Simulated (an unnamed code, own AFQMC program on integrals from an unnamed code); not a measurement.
# CH₂Si (triplet): quantum Monte Carlo beside coupled cluster at distance Si1–C2 = 4.973 Å, cc-pVDZ, part 2 of 2

unnamed code, Gaussian basis, and an in-house AFQMC program on its integrals; all values are calculated; cc-pVDZ, frozen cores. Earlier steps stand in the parts before.

## 12. CCSD(T) on ROHF

in.yaml reads:

```yaml
crystal:
  periodic: [false, false, false]
  atoms:
    - {symbol: Si, position_ang: [0.000000, 0.000000, 1.376694]}
    - {symbol: C, position_ang: [0.000000, 0.000000, -3.596306]}
    - {symbol: H, position_ang: [0.000000, 1.212489, 2.246670]}
    - {symbol: H, position_ang: [0.000000, -1.212489, 2.246670]}
basis:
  gaussian: {orbitals: cc-pVDZ}
magnetization: {spin_polarized: false, initial_magnetization: 2}
correlation: {method: ccsd_t, electrons: outside_noble_gas, hamiltonian_folder: ham}
```

Command:

```
> dft run in.yaml --threads 1 --pin off --events-out ev --progress --plain --max-ram 1382MiB
```

The log of the run, cut to the lines that bear on the results:

```text
Functional definition: HF
  name "HF"
  cite "Fock, Z. Phys. 61, 126 (1930) doi:10.1007/BF01340294"
  parent pbe
[...]
404 factors; integrals over basis functions are off by at most 1.2e-3 eV
[...]
mean field -8917.03574867 eV, -327.6950195798 hartree, gradient 2.6e-6 eV, S^2 2.000000; 17 other end points of the search recorded, 0 dependent functions left out
[...]
determinant -8917.03574867 eV, -327.6950195798 hartree, with singles and doubles -8922.29058815 eV, -327.8881313689 hartree
determinant -8917.00735536 eV, -327.6939761449 hartree, with singles and doubles -8922.26790429 eV, -327.8872977524 hartree
determinant -8917.00614049 eV, -327.6939314993 hartree, with singles and doubles -8922.26695701 eV, -327.8872629403 hartree
determinant -8914.57334378 eV, -327.6045278690 hartree, with singles and doubles -8919.93918301 eV, -327.8017188236 hartree
[...]
determinant -8917.00614049 eV, -327.6939314993 hartree, with singles and doubles -8922.26704464 eV, -327.8872661606 hartree
determinant -8917.00614049 eV, -327.6939314993 hartree, with singles and doubles -8922.26695733 eV, -327.8872629522 hartree
determinant -8917.00614049 eV, -327.6939314993 hartree, with singles and doubles -8922.26704458 eV, -327.8872661587 hartree
[...]
unrestricted determinant -8917.36433442 eV, -327.7070948832 hartree, S^2 2.5668
6 core orbitals not correlated: weight in the atoms' cores, before any rotation towards them, 1.000 or more for the frozen orbitals, at most 0.000 for the correlated occupied ones
reference -8917.03574867 eV, -327.6950195798 hartree; 6, 4 occupied and 30, 32 virtual orbitals, 404 factors
second order -3.81983141 eV of doubles, -0.07686244 eV of singles
cycle   1  -5.25395260 eV  change   -1.2e-6 eV  update   2.8e-6
perturbative correction -0.08776634 eV, -0.0032253536 hartree
Total energy: -8922.37746762 eV, -327.8913241303 hartree
```

Wall time 16 s (1 thread of Intel Xeon Platinum 8259CL at 2.50GHz (Skylake/Cascade Lake), shared host).

From the report: correlation -5.3417 eV; T1 0.015; largest double amplitude 0.12.

This run also writes the integrals to the folder ham.

## 13. CCSDT(Q) on ROHF

Edit in.yaml of step 12 so:

```diff
@@ -10,2 +10,2 @@
 magnetization: {spin_polarized: false, initial_magnetization: 2}
-correlation: {method: ccsd_t, electrons: outside_noble_gas, hamiltonian_folder: ham}
+correlation: {method: ccsdt_q, electrons: outside_noble_gas}
```

Launched as before.

The log of the run, cut to the lines that bear on the results:

```text
Functional definition: HF
  name "HF"
  cite "Fock, Z. Phys. 61, 126 (1930) doi:10.1007/BF01340294"
  parent pbe
[...]
745 factors; integrals over basis functions are off by at most 1.6e-7 eV
[...]
mean field -8917.03578605 eV, -327.6950209533 hartree, gradient 1.1e-6 eV, S^2 2.000000; 17 other end points of the search recorded, 0 dependent functions left out
[...]
determinant -8917.03578605 eV, -327.6950209533 hartree, with singles and doubles -8922.29064763 eV, -327.8881335546 hartree
determinant -8917.00741110 eV, -327.6939781931 hartree, with singles and doubles -8922.26797941 eV, -327.8873005128 hartree
determinant -8917.00619507 eV, -327.6939335048 hartree, with singles and doubles -8922.26703138 eV, -327.8872656735 hartree
determinant -8914.57340369 eV, -327.6045300708 hartree, with singles and doubles -8919.93920336 eV, -327.8017195715 hartree
[...]
determinant -8917.00619507 eV, -327.6939335048 hartree, with singles and doubles -8922.26711788 eV, -327.8872688524 hartree
determinant -8917.00619507 eV, -327.6939335048 hartree, with singles and doubles -8922.26703162 eV, -327.8872656824 hartree
determinant -8917.00619507 eV, -327.6939335048 hartree, with singles and doubles -8922.26711796 eV, -327.8872688551 hartree
unrestricted determinant -8917.36437582 eV, -327.7070964047 hartree, S^2 2.5668
6 core orbitals not correlated: weight in the atoms' cores, before any rotation towards them, 1.000 or more for the frozen orbitals, at most 0.000 for the correlated occupied ones
reference -8917.03578605 eV, -327.6950209533 hartree; 6, 4 occupied and 30, 32 virtual orbitals, 745 factors
second order -3.81987697 eV of doubles, -0.07686382 eV of singles
cycle   1  -4.81839698 eV  change   -9.2e-1 eV  update   8.2e-2
[...]
cycle  30  -5.36727816 eV  change   -3.3e-8 eV  update   8.7e-7
perturbative correction -0.00316192 eV, -0.0001161984 hartree
Total energy: -8922.40622613 eV, -327.8923809861 hartree
```

Wall time 47 s (1 thread of Intel Xeon Platinum 8259CL at 2.50GHz (Skylake/Cascade Lake), shared host); peak memory 0.26 GiB.

From the report: correlation -5.3704 eV; T1 0.015; largest double amplitude 0.14.

## 14. Phaseless AFQMC, CISD trial on ROHF

It reads the integrals that the CCSD(T) run on this determinant wrote.

Command:

```
> afqmc ham --method phaseless --trial cisd --walkers 60 --populations 1 --least-time 40 --time-step 0.005 --steps-per-block 50 --equilibration-blocks 40 --max-blocks 300 --target-error 0.00076 --factor-cut 1e-05 --start spin_pure --seed 5312 --release-times 0.24,0.51,0.99,1.62,2.4 --release-step 0.03 --release-every 4 --taylor-order 6
```

The log of the run:

```text
orbitals 36  electrons 6 4  factors 232 of 404
reference energy -327.69501958 Eh
CCSD correlation -0.19307886 Eh in 12 cycles, weight of the determinant in the CISD state 0.8700
energy of the start -327.888098 Eh
 block  time / (1/Eh)  mean weight  energy / Eh
     1     0.250  0.9996  -327.885239
     2     0.500  1.0011  -327.885563
     3     0.750  1.0003  -327.885845
     4     1.000  1.0018  -327.888233
     5     1.250  1.0013  -327.889840
     6     1.500  0.9995  -327.888031
     7     1.750  1.0002  -327.890121
     8     2.000  1.0025  -327.887765
     9     2.250  0.9983  -327.886788
    10     2.500  0.9984  -327.888505
    11     2.750  0.9995  -327.890297
    16     4.000  1.0002  -327.893221
    21     5.250  1.0028  -327.890637
    26     6.500  1.0015  -327.891043
    31     7.750  0.9992  -327.888908
    36     9.000  0.9989  -327.891131
    41    10.250  0.9998  -327.875870
    46    11.500  1.0000  -327.890992
    51    12.750  1.0002  -327.891030
    56    14.000  0.9997  -327.890083
    61    15.250  1.0005  -327.887257
    66    16.500  0.9979  -327.888677
    71    17.750  0.9981  -327.892843
    76    19.000  0.9982  -327.893418
    81    20.250  0.9990  -327.889230
    86    21.500  0.9992  -327.887952
    91    22.750  0.9984  -327.896814
    96    24.000  1.0013  -327.891683
   101    25.250  0.9994  -327.886953
   106    26.500  1.0016  -327.895079
   111    27.750  0.9995  -327.890917
   116    29.000  1.0027  -327.889162
   121    30.250  0.9995  -327.894925
   126    31.500  0.9981  -327.890679
   131    32.750  1.0010  -327.893764
   136    34.000  0.9987  -327.892202
   141    35.250  1.0003  -327.891741
   146    36.500  0.9978  -327.895386
   151    37.750  0.9986  -327.891609
   156    39.000  0.9990  -327.891666
   161    40.250  0.9989  -327.895021
   166    41.500  0.9986  -327.892588
   171    42.750  0.9991  -327.891151
   176    44.000  1.0019  -327.890993
   181    45.250  1.0007  -327.889694
   186    46.500  1.0025  -327.890246
   191    47.750  1.0005  -327.894399
   196    49.000  0.9998  -327.889298
blocks merged  error / Eh  count
     1  0.000229  160
     2  0.000278  80
     4  0.000330  40
     8  0.000361  20
    16  0.000390  10
released: time / (1/Eh)  energy / Eh  error  mean overlap
  0.24  -327.891202  0.000348  1.0105
  0.51  -327.891164  0.000319  1.0290
  0.99  -327.891389  0.000354  1.0158
  1.62  -327.892392  0.000477  1.0041
  2.40  -327.892103  0.000610  0.9846
energy -327.891103 +/- 0.000361 Eh
```

Hardware: 1 thread of Intel Xeon Platinum 8259CL at 2.50GHz (Skylake/Cascade Lake), shared host.

Energy -8922.3714 ± 0.0098 eV. Caveats: constraint bias not in the error.

## 15. Phaseless AFQMC, single-determinant trial on ROHF

It reads the integrals that the CCSD(T) run on this determinant wrote.

Command:

```
> afqmc ham --method phaseless --trial hf --walkers 120 --populations 1 --least-time 40 --time-step 0.005 --steps-per-block 20 --equilibration-blocks 160 --max-blocks 600 --target-error 0.00228 --factor-cut 1e-05 --start spin_pure --seed 9916 --taylor-order 6
```

The log of the run:

```text
orbitals 36  electrons 6 4  factors 232 of 404
reference energy -327.69501958 Eh
CCSD correlation -0.19307886 Eh in 12 cycles, weight of the determinant in the CISD state 0.8700
energy of the start -327.695025 Eh
 block  time / (1/Eh)  mean weight  energy / Eh
     1     0.100  1.0010  -327.725593
     2     0.200  1.0012  -327.751703
     3     0.300  1.0007  -327.770886
     4     0.400  1.0011  -327.789801
     5     0.500  1.0011  -327.801188
     6     0.600  1.0014  -327.809644
     7     0.700  1.0010  -327.817654
     8     0.800  1.0016  -327.822265
     9     0.900  1.0007  -327.831544
    10     1.000  1.0000  -327.836371
    20     2.000  0.9999  -327.864334
    39     3.900  1.0010  -327.877736
    58     5.800  1.0009  -327.896774
    77     7.700  1.0013  -327.890043
    96     9.600  0.9986  -327.894784
   115    11.500  0.9992  -327.903592
   134    13.400  1.0009  -327.876781
   153    15.300  0.9988  -327.878124
   172    17.200  1.0006  -327.890945
   191    19.100  1.0004  -327.868886
   210    21.000  1.0012  -327.896173
   229    22.900  1.0002  -327.872678
   248    24.800  1.0027  -327.863014
   267    26.700  1.0001  -327.868676
   286    28.600  0.9991  -327.889324
   305    30.500  1.0002  -327.888792
   324    32.400  1.0006  -327.896021
   343    34.300  1.0019  -327.920124
   362    36.200  0.9987  -327.904993
   381    38.100  0.9995  -327.897184
   400    40.000  1.0007  -327.913992
   419    41.900  1.0018  -327.892463
   438    43.800  1.0002  -327.886025
   457    45.700  1.0005  -327.887220
   476    47.600  0.9999  -327.871116
   495    49.500  0.9999  -327.900171
   514    51.400  0.9987  -327.880484
   533    53.300  1.0005  -327.882095
   552    55.200  1.0004  -327.870255
   571    57.100  1.0004  -327.909621
   590    59.000  0.9982  -327.878433
   609    60.900  1.0005  -327.878324
   628    62.800  1.0002  -327.887090
   647    64.700  1.0003  -327.876180
   666    66.600  0.9985  -327.895020
   685    68.500  0.9994  -327.911954
   704    70.400  0.9988  -327.894059
   723    72.300  0.9989  -327.892913
   742    74.200  1.0010  -327.882224
blocks merged  error / Eh  count
     1  0.000865  600
     2  0.001155  300
     4  0.001556  150
     8  0.001955  75
    16  0.002378  37
    32  0.002964  18
    64  0.003808  9
energy -327.890328 +/- 0.002964 Eh
```

Hardware: 1 thread of Intel Xeon Platinum 8259CL at 2.50GHz (Skylake/Cascade Lake), shared host.

Energy -8922.3504 ± 0.0807 eV. Caveats: constraint bias not in the error. The error still grows with block length (0.0647 to 0.1036 eV), so the bar may be too small.

## 16. All levels side by side

On the UHF determinant, counted from CCSDT(Q) (a yardstick, not exact):

| level | energy (eV) | from CCSDT(Q) (meV) | statistical error (meV) |
| --- | --- | --- | --- |
| HF | -8917.3643 | +5042.2 |  |
| MP2 | -8920.8617 | +1544.8 |  |
| CCSD | -8922.2774 | +129.2 |  |
| CCSD(T) | -8922.3654 | +41.2 |  |
| CCSDT(Q) | -8922.4066 | 0.0 |  |
| Phaseless AFQMC, CISD trial, step 0.005, 60 walkers | -8922.3868 | +19.8 | 12.1 |
| Phaseless AFQMC, single-determinant trial, step 0.005, 120 walkers | -8922.2338 | +172.8 | 26.5 |

On the ROHF determinant, counted from CCSDT(Q) (a yardstick, not exact):

| level | energy (eV) | from CCSDT(Q) (meV) | statistical error (meV) |
| --- | --- | --- | --- |
| HF | -8917.0357 | +5370.5 |  |
| MP2 | -8920.9324 | +1473.8 |  |
| CCSD | -8922.2897 | +116.5 |  |
| CCSD(T) | -8922.3775 | +28.8 |  |
| CCSDT(Q) | -8922.4062 | 0.0 |  |
| Phaseless AFQMC, CISD trial, step 0.005, 60 walkers | -8922.3714 | +34.8 | 9.8 |
| Phaseless AFQMC, single-determinant trial, step 0.005, 120 walkers | -8922.3504 | +55.9 | 80.7 |

The functionals' totals stand on their own zeros and serve differences with other points: PBE -8931.587 eV; r2SCAN -8936.005 eV; PBE0 -8932.710 eV; B3LYP -8938.261 eV; wB97M-V -8936.489 eV; B2PLYP -8933.066 eV.

## 17. Outcome

The summary covers parts 1 to 2.

```
                                                       quantity              value
                                   CCSD(T) on UHF from CCSDT(Q)          +41.2 meV
               Phaseless AFQMC, CISD trial on UHF from CCSDT(Q)   +19.8 ± 12.1 meV
 Phaseless AFQMC, single-determinant trial on UHF from CCSDT(Q)  +172.8 ± 26.5 meV
                                  CCSD(T) on ROHF from CCSDT(Q)          +28.8 meV
              Phaseless AFQMC, CISD trial on ROHF from CCSDT(Q)    +34.8 ± 9.8 meV
Phaseless AFQMC, single-determinant trial on ROHF from CCSDT(Q)   +55.9 ± 80.7 meV
```

What this shows: On UHF the phaseless walk with the CISD trial lies +19.8 meV from CCSDT(Q), within three error bars. A single-determinant trial moves the result by +153.0 meV. On ROHF the phaseless walk with the CISD trial lies +34.8 meV from CCSDT(Q), 4 times its error bar. Error bars are statistical and leave out the constraint, the time step and what remains of the start.
